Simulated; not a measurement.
# B2+ (quartet): trial inputs and their diagnosis at distance B1–B2 = 3.592 Å

2 inputs are run for B2+ (quartet) as typed; the log has to tell whether the result can be used and what must change.

The runs use an electronic-structure code, Gaussian basis; the settings change from run to run.

29 further runs of the same task are left out: 8 for a known fault of the program, 15 that didn't finish, 6 set aside as unsound or not needed. Runs told in other sessions of the task aren't counted.

## 1. The geometry

The geometry derives from a PBE0/def2-TZVP stationary point (not a proven minimum). One bond is set to the value named and the two fragments are kept rigid.

2 atoms, charge 1, spin multiplicity 4.

Atoms are counted from 1 here; the program's logs count them from 0.

No contacts short enough for the rule that draws bonds.

As a file:

```
B     0.0000    0.0000    0.0000
B     0.0000    0.0000    3.5920
```

## 2. Attempt 1

File in.yaml:

```yaml
crystal:
  periodic: [false, false, false]
  atoms:
    - {symbol: B, position_ang: [0.000000, 0.000000, 0.000000]}
    - {symbol: B, position_ang: [0.000000, 0.000000, 3.592000]}
basis:
  gaussian: {orbitals: def2-TZVPP}
total_charge: 1
magnetization: {spin_polarized: false, initial_magnetization: 3}
correlation: {method: fci, electrons: all}
```

On the command line:

```bash
> dft run in.yaml --threads 1 --pin off --events-out ev --progress --plain --max-ram 2393MiB
```

The log of the run:

```text
Functional definition: HF
  name "HF"
  cite "Fock, Z. Phys. 61, 126 (1930) doi:10.1007/BF01340294"
  parent pbe
  exchange = exact_x
  correlation = 0
681 factors; integrals over basis functions are off by at most 1.3e-7 eV
mean field evaluation 1: about -1320.7389 eV, gradient 4.2e0 eV
mean field evaluation 2: about -1320.7395 eV, gradient 4.2e0 eV
mean field evaluation 4: about -1321.1858 eV, gradient 1.0e0 eV
mean field evaluation 8: about -1321.2451 eV, gradient 1.2e-2 eV
mean field evaluation 16: about -1323.5751 eV, gradient 7.5e0 eV
mean field evaluation 32: about -1321.2451 eV, gradient 2.5e-5 eV
mean field evaluation 64: about -1323.0545 eV, gradient 3.0e-5 eV
mean field evaluation 96: about -1323.9836 eV, gradient 2.9e-1 eV
mean field evaluation 128: about -1323.2637 eV, gradient 1.4e0 eV
mean field evaluation 160: about -1324.0588 eV, gradient 1.5e0 eV
mean field evaluation 192: about -1325.2139 eV, gradient 8.0e-1 eV
mean field evaluation 224: about -1320.1007 eV, gradient 2.5e-1 eV
mean field evaluation 256: about -1323.0514 eV, gradient 3.4e-2 eV
mean field -1325.22835329 eV, -48.7012437114 hartree, gradient 9.6e-7 eV, S^2 3.750000; 19 other end points of the search recorded, 0 dependent functions left out
mean field evaluation 288: about -1325.2048 eV, gradient 5.8e-1 eV
mean field evaluation 320: about -1325.2549 eV, gradient 5.2e-1 eV
mean field evaluation 352: about -1324.0985 eV, gradient 6.3e-4 eV
mean field evaluation 384: about -1320.2624 eV, gradient 2.3e-1 eV
mean field evaluation 416: about -1324.1006 eV, gradient 3.5e-1 eV
reference -1323.67748468 eV, -48.6442503412 hartree; 6, 3 occupied and 56, 59 virtual orbitals, 681 factors
Error: with its determinants' occupation strings, the run needs 4.11 GiB of memory, and 2.33 GiB are given
refused for memory
```

Wall time 3.2 s (1 thread of Arm Neoverse V1, shared host).

Diagnosis: The run was refused for memory. The method is too large for the memory allowed. Cure: freeze cores, shrink the basis or take a lower level.

## 3. Attempt 2

File in.yaml:

```yaml
crystal:
  periodic: [false, false, false]
  atoms:
    - {symbol: B, position_ang: [0.000000, 0.000000, 0.000000]}
    - {symbol: B, position_ang: [0.000000, 0.000000, 3.592000]}
basis:
  gaussian: {orbitals: "6-31G*"}
total_charge: 1
magnetization: {spin_polarized: false, initial_magnetization: 3}
correlation: {method: fic_mrcisd_q, electrons: valence, active_space: {window: {electrons: 11, orbitals: 14}}}
```

Same command.

The log of the run:

```text
Functional definition: HF
  name "HF"
  cite "Fock, Z. Phys. 61, 126 (1930) doi:10.1007/BF01340294"
  parent pbe
  exchange = exact_x
  correlation = 0
278 factors; integrals over basis functions are off by at most 6.6e-4 eV
mean field evaluation 1: about -1320.4610 eV, gradient 4.1e0 eV
mean field evaluation 2: about -1320.4619 eV, gradient 4.1e0 eV
mean field evaluation 4: about -1320.8223 eV, gradient 1.0e0 eV
mean field evaluation 8: about -1320.8779 eV, gradient 2.2e-2 eV
mean field evaluation 16: about -1323.1125 eV, gradient 7.9e0 eV
mean field evaluation 32: about -1320.8779 eV, gradient 4.1e-4 eV
mean field evaluation 64: about -1322.7811 eV, gradient 4.3e-5 eV
mean field evaluation 96: about -1323.4058 eV, gradient 2.4e-1 eV
mean field evaluation 128: about -1324.8917 eV, gradient 1.3e0 eV
mean field evaluation 160: about -1323.5450 eV, gradient 3.1e-2 eV
mean field evaluation 192: about -1323.4667 eV, gradient 2.7e0 eV
mean field evaluation 224: about -1323.2866 eV, gradient 1.0e-3 eV
mean field evaluation 256: about -1320.8779 eV, gradient 3.4e-6 eV
mean field -1324.91303055 eV, -48.6896558144 hartree, gradient 7.5e-6 eV, S^2 3.750000; 19 other end points of the search recorded, 0 dependent functions left out
reference -1323.39492810 eV, -48.6338665784 hartree; 6, 3 occupied and 24, 27 virtual orbitals, 278 factors
Error: 11 electrons in 14 orbitals form no window around the highest filled level of the reference
```

It took 0.45 s on 1 thread of Arm Neoverse V1, shared host.

Diagnosis: The run stopped with an error. The active window can't be built from these electrons and orbitals. To mend it, choose counts that fit the spin, the electrons and the basis.

## 4. Summary

```
attempt                   level                ended                                                               cause    time
      1          FCI/def2-TZVPP        out of memory                      the method is too large for the memory allowed   3.2 s
      2  MRCISD+Q(11,14)/6-31G*  stopped by an error  the active window can't be built from these electrons and orbitals  0.45 s
```

1 out of memory, 1 stopped by an error.
